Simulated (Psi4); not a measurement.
# PBE0/cc-pVDZ run of C3H6 (propene)

What is the vertical singlet–triplet gap of C3H6 (propene) at PBE0/cc-pVDZ? 

Program for the calculation: Psi4 1.11.

1 further run of the same task is left out (set aside as unsound or not needed).

**Measured values to compare with.**

NIST CCCBDB quotes, for the gas: dipole moment 0.36 D.

The results are compared with them further down.

**1. The system as given**

C3H6: 9 atoms, total charge 0, spin state singlet. As SMILES, `C=CC`. The coordinates come from a PBE0-D4/def2-TZVP relaxation.

Bond lengths: C1–C2 1.325 Å, C2–C3 1.490 Å, C1–H4 1.086 Å, C1–H5 1.084 Å, C2–H6 1.088 Å, C3–H7 1.095 Å, C3–H8 1.095 Å, C3–H9 1.092 Å. Some angles: C1–C2–C3 125.1°, C1–C2–H6 118.7°, C3–C2–H6 116.2°, C2–C1–H4 121.4°, C2–C1–H5 121.6°, C2–C3–H7 111.0°, C2–C3–H8 111.0°, C2–C3–H9 111.5°, H4–C1–H5 117.0°, H7–C3–H8 106.6°.

**2. Energy and forces at PBE0/cc-pVDZ**

job.py

```python
import psi4

psi4.set_memory(1600000000)
psi4.set_num_threads(1)
psi4.set_output_file('psi4.out', False)

geom = psi4.geometry("""
0 1
C
C 1 1.325456
C 2 1.489709 1 125.10552
H 1 1.08593 2 121.40526 3 0.01461
H 1 1.08373 4 116.99948 2 -179.99505
H 2 1.08849 1 118.71729 5 0.01561
H 3 1.094585 2 111.01457 6 -59.19719
H 3 1.09466 7 106.56977 2 -120.99905
H 3 1.091697 7 108.30056 8 -116.32554
symmetry c1
""")

psi4.set_options({
    'basis': 'cc-pVDZ',
    'reference': 'rks',
    'puream': True,
    'e_convergence': 1e-09,
    'd_convergence': 1e-08,
    'scf_type': 'pk',
    'dft_radial_points': 99,
    'dft_spherical_points': 590,
})

e_tot, wfn = psi4.gradient("pbe0", return_wfn=True)
psi4.oeprop(wfn, "MAYER_INDICES", "WIBERG_LOWDIN_INDICES", "LOWDIN_CHARGES")
print('gradient / Eh bohr^-1')
print(e_tot.np.round(6))
print(f'energy = {wfn.energy():.10f} Eh')
for k, v in sorted(psi4.core.scalar_variables().items()):
    print(f'{k:45s} {v:18.10f}')
```

On the command line:

```console
$ python job.py
```

psi4.out:

```text
[...]
  Running in c1 symmetry.
[...]
  Nuclear repulsion =   70.998131704016544
[...]
  Multiplicity = 1
[...]
  Nalpha       = 12
  Nbeta        = 12
[...]
    Number of basis functions: 72
[...]
   @RKS iter   1:  -117.49615978127159   -3.13944e-01   9.35637e-03 DIIS/ADIIS
[...]
   @RKS iter  10:  -117.75831102528775   -1.15818e-11   9.68965e-09 DIIS
[...]
    Orbital Energies [Eh]
    ---------------------
    Doubly Occupied:
       1A    -10.234399     2A    -10.227389     3A    -10.219975
       4A     -0.810542     5A     -0.704691     6A     -0.567012
       7A     -0.478376     8A     -0.431271     9A     -0.422897
      10A     -0.379385    11A     -0.352553    12A     -0.265959
[...]
  @RKS Final Energy:  -117.75831102528775
   => Energetics <=
    Nuclear Repulsion Energy =             70.9981317040165436
    One-Electron Energy =                -297.3682642210044946
    Two-Electron Energy =                 122.5432110880736047
    DFT Exchange-Correlation Energy =     -13.9313895963734034
    Empirical Dispersion Energy =           0.0000000000000000
    VV10 Nonlocal Energy =                  0.0000000000000000
    Total Energy =                       -117.7583110252877532
[...]
 Multipole Moments:
 ------------------------------------------------------------------------------------
     Multipole            Electronic (a.u.)      Nuclear  (a.u.)        Total (a.u.)
 ------------------------------------------------------------------------------------
 L = 1.  Multiply by 2.5417464519 to convert [e a0] to [Debye]
 Dipole X            :          0.0002109           -0.0002276           -0.0000167
 Dipole Y            :          0.9251923           -0.9783208           -0.0531285
 Dipole Z            :         -0.6099785            0.7647536            0.1547751
 Magnitude           :                                                    0.1636398
[...]
  -Total Gradient:
     Atom            X                  Y                   Z
    ------   -----------------  -----------------  -----------------
       1        0.000005096948    -0.000233760705     0.004065646589
       2        0.000003348229     0.003296966447    -0.005523277493
       3        0.000050920171    -0.003036845841     0.002079602563
       4       -0.000010516829     0.005337511781     0.003213002474
       5        0.000006369561    -0.005417630338     0.003267625721
       6       -0.000013567108    -0.005384390465    -0.003019626193
       7       -0.004398158495     0.000260784031    -0.003499352675
       8        0.004355466448     0.000265229438    -0.003473330223
       9        0.000001038702     0.004912121901     0.002889954236
[...]
```

On the terminal:

```text
gradient / Eh bohr^-1
[[ 5.000e-06 -2.340e-04  4.066e-03]
 [ 3.000e-06  3.297e-03 -5.523e-03]
 [ 5.100e-05 -3.037e-03  2.080e-03]
 [-1.100e-05  5.338e-03  3.213e-03]
 [ 6.000e-06 -5.418e-03  3.268e-03]
 [-1.400e-05 -5.384e-03 -3.020e-03]
 [-4.398e-03  2.610e-04 -3.499e-03]
 [ 4.355e-03  2.650e-04 -3.473e-03]
 [ 1.000e-06  4.912e-03  2.890e-03]]
energy = -117.7583110253 Eh
CURRENT ENERGY                                   -117.7583110253
CURRENT REFERENCE ENERGY                         -117.7583110253
DD SOLVATION ENERGY                                 0.0000000000
DFT FUNCTIONAL TOTAL ENERGY                      -117.7583110253
DFT TOTAL ENERGY                                 -117.7583110253
DFT VV10 ENERGY                                     0.0000000000
DFT XC ENERGY                                     -13.9313895964
GRID ELECTRONS ALPHA                               12.0000002689
GRID ELECTRONS BETA                                12.0000002689
GRID ELECTRONS TOTAL                               24.0000005377
NUCLEAR REPULSION ENERGY                           70.9981317040
ONE-ELECTRON ENERGY                              -297.3682642210
PCM POLARIZATION ENERGY                             0.0000000000
PE ENERGY                                           0.0000000000
SCF ITERATION ENERGY                             -117.7583110253
SCF ITERATIONS                                     10.0000000000
SCF TOTAL ENERGY                                 -117.7583110253
TWO-ELECTRON ENERGY                               122.5432110881
XC GRID RADIAL POINTS                              99.0000000000
XC GRID SPHERICAL POINTS                          590.0000000000
XC GRID TOTAL POINTS                           496895.0000000000
```

Run time: 30 s. Hardware: 1 thread of Intel Xeon Platinum 8259CL at 2.50GHz (Skylake/Cascade Lake), shared host; peak memory 0.81 GiB.

**3. The triplet**

input.json

```json
{
 "schema_name": "qcschema_input",
 "schema_version": 1,
 "molecule": {
  "schema_name": "qcschema_molecule",
  "schema_version": 2,
  "symbols": ["C", "C", "C", "H", "H", "H", "H", "H", "H"],
  "geometry": [-2.13425669, 1.04709725, -1.0964191, 0.29782084, 0.50323407, -0.84546347, 1.40765699, -1.02725512, 1.24041623, -3.52396128, 0.38304749, 0.25964837, -2.82608542, 2.1728071, -2.66111233, 1.61949529, 1.21225931, -2.25312046, 2.38407848, -2.69342665, 0.49945461, 2.81644782, 0.06311685, 2.29185984, -0.041385, -1.66125824, 2.56492527],
  "molecular_charge": 0,
  "molecular_multiplicity": 3,
  "fix_symmetry": "c1",
  "fix_com": true,
  "fix_orientation": true
 },
 "driver": "gradient",
 "model": {
  "method": "pbe0",
  "basis": "cc-pVDZ"
 },
 "keywords": {
  "reference": "uks",
  "puream": true,
  "e_convergence": 1e-09,
  "d_convergence": 1e-08,
  "scf_type": "pk",
  "dft_radial_points": 99,
  "dft_spherical_points": 590,
  "maxiter": 100,
  "scf_properties": ["LOWDIN_CHARGES", "MULLIKEN_CHARGES", "DIPOLE"]
 }
}
```

On the command line:

```console
$ psi4 --qcschema input.json -n 1 --memory 1600MB
```

stdout:

```text
[...]
  Running in c1 symmetry.
[...]
  Nuclear repulsion =   70.998120808223661
[...]
  Multiplicity = 3
[...]
  Nalpha       = 13
  Nbeta        = 11
[...]
    Number of basis functions: 72
[...]
   @UKS iter   1:  -117.33410533101261   -1.51890e-01   9.20639e-03 ADIIS/DIIS
[...]
   @UKS iter  13:  -117.59650674615879   -4.97380e-13   4.24661e-09 DIIS
[...]
   @S^2 Observed:                2.007967310E+00
[...]
    Orbital Energies [Eh]
    ---------------------
    Alpha Occupied:
       1A    -10.228038     2A    -10.227103     3A    -10.224189
       4A     -0.838141     5A     -0.717977     6A     -0.579420
       7A     -0.488440     8A     -0.439190     9A     -0.436374
      10A     -0.385551    11A     -0.354085    12A     -0.332065
      13A     -0.104160
    Alpha Virtual:
      14A      0.084209    15A      0.107551    16A      0.119563
      17A      0.149403    18A      0.158107    19A      0.170100
      20A      0.260344    21A      0.359711    22A      0.412777
      23A      0.436334    24A      0.438293    25A      0.496639
[...]
  @UKS Final Energy:  -117.59650674615879
   => Energetics <=
    Nuclear Repulsion Energy =             70.9981208082236606
    One-Electron Energy =                -297.1251295380169495
    Two-Electron Energy =                 122.5068675643780836
    DFT Exchange-Correlation Energy =     -13.9763655807435860
    Empirical Dispersion Energy =           0.0000000000000000
    VV10 Nonlocal Energy =                  0.0000000000000000
    Total Energy =                       -117.5965067461587950
[...]
 Multipole Moments:
 ------------------------------------------------------------------------------------
     Multipole            Electronic (a.u.)      Nuclear  (a.u.)        Total (a.u.)
 ------------------------------------------------------------------------------------
 L = 1.  Multiply by 2.5417464519 to convert [e a0] to [Debye]
 Dipole X            :          2.2405583           -2.1440833            0.0964751
 Dipole Y            :         -2.6630461            2.6150031           -0.0480431
 Dipole Z            :          3.5578273           -3.5071427            0.0506846
 Magnitude           :                                                    0.1190987
[...]
  Mulliken Charges: (a.u.)
   Center  Symbol    Alpha    Beta     Spin     Total
       1     C     3.55629  2.46027  1.09602 -0.01656
       2     C     3.60476  2.58013  1.02463 -0.18489
       3     C     2.98208  3.05953 -0.07746 -0.04161
       4     H     0.45881  0.50678 -0.04797  0.03440
       5     H     0.45439  0.50299 -0.04861  0.04262
       6     H     0.47015  0.51940 -0.04926  0.01045
       7     H     0.49579  0.44460  0.05119  0.05962
       8     H     0.49577  0.44461  0.05116  0.05962
       9     H     0.48197  0.48169  0.00028  0.03634
   Total alpha = 13.00000, Total beta = 11.00000, Total charge = -0.00000
[...]
  -Total Gradient:
     Atom            X                  Y                   Z
    ------   -----------------  -----------------  -----------------
       1        0.196618893034    -0.041789642663     0.016947752015
       2       -0.203171898532     0.046008024553    -0.021852895447
       3        0.010370094313    -0.009792457785     0.012490356344
       4        0.005072073006     0.000258595311    -0.001637791372
       5        0.004213083488    -0.002318540707     0.002567811254
       6       -0.004574172596    -0.000328979528     0.001589642927
       7       -0.005342431330     0.007986040743     0.000661549548
       8       -0.006947489048    -0.002456635233    -0.006117348385
       9        0.003762017118     0.002433528038    -0.004649011404
[...]
```

Run time: 48 s. Hardware: 1 thread of Intel Xeon Platinum 8259CL at 2.50GHz (Skylake/Cascade Lake), shared host; peak memory 0.81 GiB.

**4. Summary of results**

Level: PBE0/cc-pVDZ.

| quantity | value |
| --- | --- |
| singlet: total energy | -117.75831 Eh |
| singlet: dipole moment | 0.42 D |
| singlet: HOMO energy | -7.24 eV |
| singlet: LUMO energy | 0.78 eV |
| singlet: HOMO–LUMO gap | 8.01 eV |
| singlet: largest force on an atom | 0.331 eV/Å |
| triplet: total energy | -117.59651 Eh |
| triplet: dipole moment | 0.30 D |
| triplet: HOMO energy (highest over α and β) | -2.83 eV |
| triplet: ⟨S²⟩ | 2.008 |
| triplet: largest force on an atom | 10.771 eV/Å |
| vertical energy of the triplet above the singlet | 4.403 eV |

What this shows: At this shape the triplet lies 4.40 eV (425 kJ/mol) above the singlet. The largest force (singlet) is 0.33 eV/Å: the shape isn't a stationary point for this species at this level. At PBE0/cc-pVDZ: Experiment gives 0.36 D for the dipole moment (NIST CCCBDB), so the computed value is 0.06 D (16 %) too high.
